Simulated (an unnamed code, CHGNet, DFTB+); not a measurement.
## How well does each level of theory give the volume per atom of rhombohedral A7 As?

Reference value: 21.23 Å³/atom (measured, copied from a table, unchecked, extrapolated to 0 K and zero-point effects removed; as tabulated in Lejaeghere et al. (2013), arXiv:1204.2733).

| level (code) | value (Å³/atom) | error (%) |
|---|---|---|
| GFN1-xTB as cut by DFTB+ | 19.36 | -8.8 |
| CHGNet-r²SCAN | 39.14 | +84 |
| LDA (unnamed code) | 20.38 | -4.0 |
| PBE (unnamed code) | 22.79 | +7.3 |
| PBEsol (unnamed code) | 20.87 | -1.7 |
| PBE-D3(BJ) (unnamed code) | 20.88 | -1.6 |
| rVV10 (unnamed code) | 23.82 | +12.2 |
| r²SCAN (unnamed code) | 28.45 | +34 |
| r²SCAN-D4 (unnamed code) | 22.04 | +3.8 |
| r²SCAN+rVV10 (unnamed code) | 21.90 | +3.2 |
| HSE06 (unnamed code) | 31.53 | +49 |

Leaving aside CHGNet-r²SCAN (doubt noted below): Once the reference is moved by up to 2.0 % (a margin picked here for doubts on the reference and the settings) and values within 0.3 % count as equal, the nearest can be PBE-D3(BJ) (-1.6 %), PBEsol (-1.7 %) or r²SCAN+rVV10 (+3.2 %). Of all the levels but CHGNet-r²SCAN, HSE06 (+49 %) misses by most.

GFN1-xTB as cut by DFTB+: the method was fitted mainly to molecules. GFN1-xTB as cut by DFTB+: codes differ in how they cut the long-range tail of xTB's charge interaction in a crystal, so the value belongs to this code. CHGNet-r²SCAN: the cell has another shape than the first-principles one, perhaps another minimum in the same group. CHGNet-r²SCAN: the cell moved over 20 % in volume from its start. LDA: LDA has no dispersion term either, though it tends to give short spacings of layers, chains or molecules. PBE, r²SCAN: for a layered or molecular solid the relaxed cell lies over 5 % above the published volume, where the minimum can be shallow. PBE, PBEsol, r²SCAN, HSE06: the cell comes from a level without a dispersion term, which matters for the spacing of layers, chains or molecules. r²SCAN, HSE06: the layers moved far apart in the relaxation (c is 15.3 and 17.2 Å, against 10.9 Å in PBE) and the cell has a gap, whereas real A7 arsenic is a semimetal. HSE06: exact exchange on metals is sensitive to the k mesh and can open a false gap. Cutoffs and k meshes differ between the levels. The unnamed code's density-functional and Hartree–Fock values are scalar-relativistic unless marked +SOC, with PAW data made under PBE.

Machine-learned potentials (CHGNet-r²SCAN) are trained on DFT data: a solid inside that data is no test of them.

Differences are worked out from the printed values.

The unnamed code is a first-principles code.
